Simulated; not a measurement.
Rock-salt NaBr, treated with PBE0 (PAW).

Settings: plane-wave cutoff 460 eV, 8×8×8 k mesh, Fermi–Dirac smearing 0.01 eV, scalar-relativistic PAW data made under PBE.

The direct gap at Γ against volume; x = 100 ln(V/26.796 Å³). One gap is withheld.

```tsv
V (Å³/atom)	x	gap (eV)
25.456	-5.13	?
26.162	-2.39	6.118
26.796	0.00	6.041
27.466	2.47	5.964
28.136	4.88	5.893
```

Q: Fit a straight line to the rows shown, give the volume deformation potential and predict the withheld gap.

A: Means of the 4 rows: x̄ = 1.240, ȳ = 6.0040 eV. Σ(x − x̄)(y − ȳ) = -0.9129 and Σ(x − x̄)² = 29.477, so the slope is -0.0310 eV per unit of x, and dE_g/d ln V = -3.1 eV. At x = -5.13: 6.0040 + (-0.0310) × (-5.13 − (1.240)) = 6.201 eV. The run gives 6.209 eV, 0.008 eV above the line, as the curve bends the same way over all rows.

Measured, for comparison: band gap 7.1 eV (temperature not stated, no zero-point or thermal correction; as tabulated in Aguado et al. (1998), arXiv:cond-mat/9809176).

Spin–orbit coupling is not included.
